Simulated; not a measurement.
**Na2 (singlet): correlated methods under varied settings**

Aim: run Na2 (singlet) at one geometry under a spread of methods and options, and see what each costs and gives.

Computed with an electronic-structure code, Gaussian basis. Level: the settings change from run to run.

28 further runs of the same task are left out: 13 for a known fault of the program, 6 that didn't finish, 9 set aside as unsound or not needed.

## (1) The geometry

The geometry is an MP2(full)/6-31G* stationary point (not a proven minimum).

2 atoms, charge 0, spin multiplicity 1.

Atoms are counted from 1 here; the program's logs count them from 0.

Bond lengths: Na1–Na2 3.153 Å.

As a file:

```xyz
2

Na    0.0000    0.0000    0.0000
Na    0.0000    0.0000    3.1525
```

## (2) NEVPT4(SD)(2,7)/STO-3G

The input, in.yaml:

```yaml
crystal:
  periodic: [false, false, false]
  atoms:
    - {symbol: Na, position_ang: [0.000000, 0.000000, 0.000000]}
    - {symbol: Na, position_ang: [0.000000, 0.000000, 3.152524]}
basis:
  gaussian: {orbitals: STO-3G}
correlation: {method: fic_nevpt4_sd, electrons: valence, active_space: {window: {electrons: 2, orbitals: 7}, states: [{multiplicity: 1, weights: [1, 1, 0.5]}, {multiplicity: 3, weights: [1]}], root: 2}}
```

The run is started by

```console
$ dft run in.yaml --threads 1 --pin off --events-out ev --progress --plain --max-ram 2393MiB
```

Log:

```text
Functional definition: HF
  name "HF"
  cite "Fock, Z. Phys. 61, 126 (1930) doi:10.1007/BF01340294"
  parent pbe
  exchange = exact_x
  correlation = 0
275 factors; integrals over basis functions are off by at most 2.5e-8 eV
mean field evaluation 1: about -8688.7696 eV, gradient 2.6e0 eV
mean field evaluation 2: about -8688.7715 eV, gradient 2.7e0 eV
mean field evaluation 4: about -8688.8450 eV, gradient 9.3e-2 eV
mean field evaluation 8: about -8688.8450 eV, gradient 1.8e-4 eV
mean field -8688.84496613 eV, -319.3091629945 hartree, gradient 2.9e-6 eV, S^2 0.000000; 0 other end points of the search recorded, 0 dependent functions left out; unrestricted orbitals would lower it
reference -8688.84496613 eV, -319.3091629945 hartree; 11, 11 occupied and 7, 7 virtual orbitals, 275 factors
state -8690.49183772 eV, -319.3696844093 hartree
state -8685.28378282 eV, -319.1782919218 hartree
state -8684.20019212 eV, -319.1384706982 hartree
state -8690.49183772 eV, -319.3696844093 hartree; corrected -8692.80580097 eV, -319.4547209902 hartree
state -8685.28378282 eV, -319.1782919218 hartree; corrected -8687.75767475 eV, -319.2692057735 hartree
state -8684.20019212 eV, -319.1384706982 hartree; corrected -8686.62497055 eV, -319.2275796618 hartree
state -8689.76506937 eV, -319.3429761649 hartree
state -8689.76506937 eV, -319.3429761649 hartree; corrected -8692.04183348 eV, -319.4266457029 hartree
Total energy: -8686.62497055 eV, -319.2275796618 hartree
```

It took 1.8 s on 1 thread of Arm Neoverse V1, shared host.

From the report: 25 determinants; active occupations (of the averaged states) 1.08, 0.82, 0.08, 0.02, 0.00, 0.00, 0.00.

## (3) CCSDT(Q)/B on RHF/x2c-TZVPPall

The input, in.yaml:

```yaml
crystal:
  periodic: [false, false, false]
  atoms:
    - {symbol: Na, position_ang: [0.000000, 0.000000, 0.000000]}
    - {symbol: Na, position_ang: [0.000000, 0.000000, 3.152524]}
basis:
  gaussian: {orbitals: x2c-TZVPPall, fitting: {mean_field: def2-universal-jkfit}}
magnetization: {spin_polarized: false}
correlation: {method: ccsdt_q_b, electrons: outside_noble_gas, diis_vectors: 12}
```

Same command.

Log, cut to the lines that bear on the results:

```text
Functional definition: HF
  name "HF"
  cite "Fock, Z. Phys. 61, 126 (1930) doi:10.1007/BF01340294"
  parent pbe
[...]
224 factors; integrals over basis functions are off by at most 3.8e-1 eV
[...]
mean field -8819.76577201 eV, -324.1204138694 hartree, gradient 8.5e-7 eV, S^2 0.000000; 0 other end points of the search recorded, 0 dependent functions left out; unrestricted orbitals would lower it
10 core orbitals not correlated: weight in the atoms' cores, before any rotation towards them, 1.000 or more for the frozen orbitals, at most 0.000 for the correlated occupied ones
reference -8819.76577201 eV, -324.1204138694 hartree; 1, 1 occupied and 53, 53 virtual orbitals, 224 factors
second order -0.47660331 eV of doubles, -0.00000000 eV of singles
cycle   1  -0.60765066 eV  change   -1.3e-1 eV  update   6.9e-2
[...]
cycle  13  -0.72631813 eV  change    1.3e-7 eV  update   6.9e-8
perturbative correction 0.00000000 eV, 0.0000000000 hartree
Total energy: -8820.49209014 eV, -324.1471055683 hartree
Relativity: scalar
```

It took 1.1 s on 1 thread of Arm Neoverse V1, shared host.

From the report: correlation -0.7263 eV; T1 0.015; largest double amplitude 0.13.

## (4) CISDT/STO-3G

The input, in.yaml:

```yaml
crystal:
  periodic: [false, false, false]
  atoms:
    - {symbol: Na, position_ang: [0.000000, 0.000000, 0.000000]}
    - {symbol: Na, position_ang: [0.000000, 0.000000, 3.152524]}
basis:
  gaussian: {orbitals: STO-3G}
correlation: {active_space: {ras: {orbitals: [1, 0, 7], electrons: 2, max_holes: 3, max_particles: 3}, fixed_orbitals: true}}
```

Launched as before.

Log:

```text
Functional definition: HF
  name "HF"
  cite "Fock, Z. Phys. 61, 126 (1930) doi:10.1007/BF01340294"
  parent pbe
  exchange = exact_x
  correlation = 0
165 factors; integrals over basis functions are off by at most 2.6e-4 eV
mean field evaluation 1: about -8688.7696 eV, gradient 2.6e0 eV
mean field evaluation 2: about -8688.7715 eV, gradient 2.7e0 eV
mean field evaluation 4: about -8688.8450 eV, gradient 9.3e-2 eV
mean field evaluation 8: about -8688.8449 eV, gradient 1.8e-4 eV
mean field -8688.84493864 eV, -319.3091619845 hartree, gradient 2.9e-6 eV, S^2 0.000000; 0 other end points of the search recorded, 0 dependent functions left out
reference -8688.84493864 eV, -319.3091619845 hartree; 11, 11 occupied and 7, 7 virtual orbitals, 165 factors
state -8690.49841112 eV, -319.3699259773 hartree
Total energy: -8690.49841112 eV, -319.3699259773 hartree
```

Run time: 0.06 s. Hardware: 1 thread of Arm Neoverse V1, shared host.

From the report: 12 determinants.

## (5) All runs side by side

| level | correlated | functions | energy (eV) | time |
| --- | --- | --- | --- | --- |
| NEVPT4(SD)(2,7)/STO-3G (excited root 2 of an average) | valence | 18 | -8686.6250 | 1.8 s |
| CCSDT(Q)/B on RHF/x2c-TZVPPall | outside noble gas | 64 | -8820.4921 | 1.1 s |
| CISDT/STO-3G | outside noble gas | 18 | -8690.4984 | 0.06 s |

## (6) Summary of results

```
quantity                                                         value
    runs                                                             3
quickest                                          CISDT/STO-3G, 0.06 s
 slowest  NEVPT4(SD)(2,7)/STO-3G (excited root 2 of an average), 1.8 s
```

What this shows: Total energies in different bases, with other cores or another treatment of relativity can't be set against each other. NEVPT4(SD)(2,7)/STO-3G (excited root 2 of an average) took 29 times as long as CISDT/STO-3G; the jobs differ in more than the method.
